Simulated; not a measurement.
# AlBH₂ (singlet): wave-function methods side by side at distance B1–H3 = 1.350 Å, cc-pVDZ, part 2 of 2

Gaussian basis; cc-pVDZ, core rule «outside noble gas», up to 6 orbitals frozen.

## (11) CASSCF and MRCISD+Q, 8 electrons in 10 orbitals

File in.yaml:

```yaml
crystal:
  periodic: [false, false, false]
  atoms:
    - {symbol: B, position_ang: [0.000000, -0.003039, 1.482770]}
    - {symbol: Al, position_ang: [0.000000, -0.003039, -0.757681]}
    - {symbol: H, position_ang: [0.000000, 1.121957, 2.229016]}
    - {symbol: H, position_ang: [0.000000, -1.008019, 2.149406]}
basis:
  gaussian: {orbitals: cc-pVDZ}
correlation: {method: fic_mrcisd_q, electrons: outside_noble_gas, active_space: {window: {electrons: 8, orbitals: 10}, shells: [{species: Al, l: s, shell: 3}, {species: Al, l: p, shell: 3}, {species: B, l: s, shell: 2}, {species: B, l: p, shell: 2}, {species: H, l: s, shell: 1}]}}
```

Started as:

```bash
$ dft run in.yaml --threads 1 --pin off --events-out ev --progress --plain --max-ram 2393MiB
```

The log of the run, cut to the lines that bear on the results:

```text
Functional definition: HF
  name "HF"
  cite "Fock, Z. Phys. 61, 126 (1930) doi:10.1007/BF01340294"
  parent pbe
[...]
777 factors; integrals over basis functions are off by at most 1.8e-7 eV
[...]
mean field -7283.79638644 eV, -267.6745800672 hartree, gradient 1.4e-6 eV, S^2 0.000000; 4 other end points of the search recorded, 0 dependent functions left out; unrestricted orbitals would lower it
reference -7283.79638644 eV, -267.6745800672 hartree; 10, 10 occupied and 32, 32 virtual orbitals, 777 factors
state -7286.23103703 eV, -267.7640518260 hartree
contracted CI cycle   1: correlation 0.00000000 eV, 0.0000000000 hartree, residual 1.05e1 eV
contracted CI cycle   2: correlation -1.93476280 eV, -0.0711012214 hartree, residual 2.44e0 eV
contracted CI cycle   3: correlation -2.04226117 eV, -0.0750517137 hartree, residual 5.92e-1 eV
contracted CI cycle   4: correlation -2.04808993 eV, -0.0752659166 hartree, residual 1.51e-1 eV
contracted CI cycle   5: correlation -2.04846481 eV, -0.0752796934 hartree, residual 3.77e-2 eV
contracted CI cycle   6: correlation -2.04848883 eV, -0.0752805760 hartree, residual 9.97e-3 eV
contracted CI cycle   7: correlation -2.04849053 eV, -0.0752806384 hartree, residual 2.76e-3 eV
contracted CI cycle   8: correlation -2.04849066 eV, -0.0752806433 hartree, residual 8.58e-4 eV
state -7286.23103703 eV, -267.7640518260 hartree; corrected -7288.37588626 eV, -267.8428735813 hartree
Total energy: -7288.37588626 eV, -267.8428735813 hartree
Checks for a lower state left out: starts, orbital_swaps
```

Wall time 8 s (1 thread of Arm Neoverse V1, shared host); peak memory 0.54 GiB.

From the report: 22,148 determinants; active occupations 1.98, 1.97, 1.95, 1.86, 0.07, 0.07, 0.03, 0.03, 0.02, 0.02.

## (12) CASSCF and NEVPT2, 8 electrons in 10 orbitals

File in.yaml:

```yaml
crystal:
  periodic: [false, false, false]
  atoms:
    - {symbol: B, position_ang: [0.000000, -0.003039, 1.482770]}
    - {symbol: Al, position_ang: [0.000000, -0.003039, -0.757681]}
    - {symbol: H, position_ang: [0.000000, 1.121957, 2.229016]}
    - {symbol: H, position_ang: [0.000000, -1.008019, 2.149406]}
basis:
  gaussian: {orbitals: cc-pVDZ}
correlation: {method: sc_nevpt2, electrons: outside_noble_gas, active_space: {window: {electrons: 8, orbitals: 10}, shells: [{species: Al, l: s, shell: 3}, {species: Al, l: p, shell: 3}, {species: B, l: s, shell: 2}, {species: B, l: p, shell: 2}, {species: H, l: s, shell: 1}]}}
```

Same command.

The log of the run:

```text
Functional definition: HF
  name "HF"
  cite "Fock, Z. Phys. 61, 126 (1930) doi:10.1007/BF01340294"
  parent pbe
  exchange = exact_x
  correlation = 0
777 factors; integrals over basis functions are off by at most 1.8e-7 eV
mean field evaluation 1: about -7283.0550 eV, gradient 1.0e1 eV
mean field evaluation 2: about -7283.0553 eV, gradient 1.0e1 eV
mean field evaluation 4: about -7283.7913 eV, gradient 7.7e-1 eV
mean field evaluation 8: about -7283.7964 eV, gradient 3.6e-4 eV
mean field evaluation 16: about -7280.1807 eV, gradient 1.5e-2 eV
mean field evaluation 32: about -7280.1787 eV, gradient 2.9e-2 eV
mean field -7283.79638644 eV, -267.6745800672 hartree, gradient 1.4e-6 eV, S^2 0.000000; 4 other end points of the search recorded, 0 dependent functions left out; unrestricted orbitals would lower it
reference -7283.79638644 eV, -267.6745800672 hartree; 10, 10 occupied and 32, 32 virtual orbitals, 777 factors
state -7286.23103703 eV, -267.7640518260 hartree
state -7286.23103703 eV, -267.7640518260 hartree; corrected -7287.67790804 eV, -267.8172233549 hartree
Total energy: -7287.67790804 eV, -267.8172233549 hartree
Checks for a lower state left out: starts, orbital_swaps
```

It took 5 s on 1 thread of Arm Neoverse V1, shared host.

From the report: 22,148 determinants; active occupations 1.98, 1.97, 1.95, 1.86, 0.07, 0.07, 0.03, 0.03, 0.02, 0.02.

## (13) Natural occupations

Natural occupations of the CASSCF valence state about the gap (report; correlated orbitals 1 to 10): 1.982, 1.972, 1.950, 1.863, 0.071, 0.066, 0.030, 0.027, 0.020, 0.019. The count of effectively unpaired electrons, Σ n²(2 − n)², is 0.12; a single determinant of this spin has 0.

## (14) All levels against the top one

The yardstick is RCCSDT(Q), where the cluster series has nearly closed. Rows without a time come out of other runs: HF, MP2 and CCSD of CCSD(T), CCSDT of CCSDT(Q), CASSCF and MRCISD of the multireference runs.

Differences are taken before rounding.

```tsv
method	energy from the lowest RHF (kcal/mol)	from RCCSDT(Q) (kcal/mol)	time
RHF	0.00	+106.16	
UHF	-4.01	+102.15	
RMP2	-78.99	+27.17	
UMP2	-76.01	+30.16	
CISD	-95.11	+11.05	0.72 s
RCCSD	-103.07	+3.09	
UCCSD	-102.69	+3.48	
RCCSD(T)	-105.46	+0.70	0.63 s
UCCSD(T)	-105.17	+0.99	2.9 s
BCCD(T)	-105.46	+0.70	0.69 s
RCCSDT	-106.04	+0.13	
UCCSDT	-105.98	+0.18	
RCCSDT(Q)	-106.16	0	3 s
UCCSDT(Q)	-106.14	+0.02	21 s
CASSCF pair	-10.93	+95.23	
NEVPT2 pair	-79.93	+26.24	1.3 s
CASSCF valence	-56.14	+50.02	
NEVPT2 valence	-89.51	+16.65	5 s
MRCISD valence	-103.38	+2.78	
MRCISD+Q valence	-105.61	+0.56	8 s
```

Among the levels timed on like hardware and quicker than the yardstick, those that no quicker one beats, quickest first: RCCSD(T) (0.63 s, +0.70 kcal/mol); BCCD(T) (0.69 s, +0.70 kcal/mol).

Not comparable, so not listed: CASSCF and MRCISD+Q, 2 electrons in 2 orbitals (they don't share determinant, frozen orbitals or solution with the rows shown, or repeat one).

## (15) What came out

This closing draws on all 2 parts.

| quantity | value |
| --- | --- |
| RCCSDT(Q) below the RHF energy | -4.6036 eV |
| RMP2 from RCCSDT(Q) | +27.17 kcal/mol |
| UMP2 from RCCSDT(Q) | +30.16 kcal/mol |
| RCCSD from RCCSDT(Q) | +3.09 kcal/mol |
| RCCSD(T) from RCCSDT(Q) | +0.70 kcal/mol |
| UCCSD(T) from RCCSDT(Q) | +0.99 kcal/mol |
| UCCSDT(Q) from RCCSDT(Q) | +0.02 kcal/mol |
| NEVPT2 pair from RCCSDT(Q) | +26.24 kcal/mol |
| NEVPT2 valence from RCCSDT(Q) | +16.65 kcal/mol |
| MRCISD+Q valence from RCCSDT(Q) | +0.56 kcal/mol |
| levels within 1 kcal/mol (43 meV) | RCCSD(T), UCCSD(T), BCCD(T), RCCSDT, UCCSDT, UCCSDT(Q), MRCISD+Q valence |
| T1 diagnostic | 0.013 |
| effectively unpaired electrons | 0.12 |

**Reading.** RCCSD(T) misses by +0.70 kcal/mol, 0.7 % of the correlation energy. One determinant dominates. Of the multireference levels listed MRCISD+Q valence comes nearest in total energy (+0.56 kcal/mol), which doesn't show that its space is the better one. These misses are within one basis, not against nature.

For cost: BCCD(T) gets within 0.70 kcal/mol in 0.69 s, where RCCSDT(Q) took 3 s; the quickest level in the cost chart, RCCSD(T), takes 0.63 s and misses by 0.70 kcal/mol.
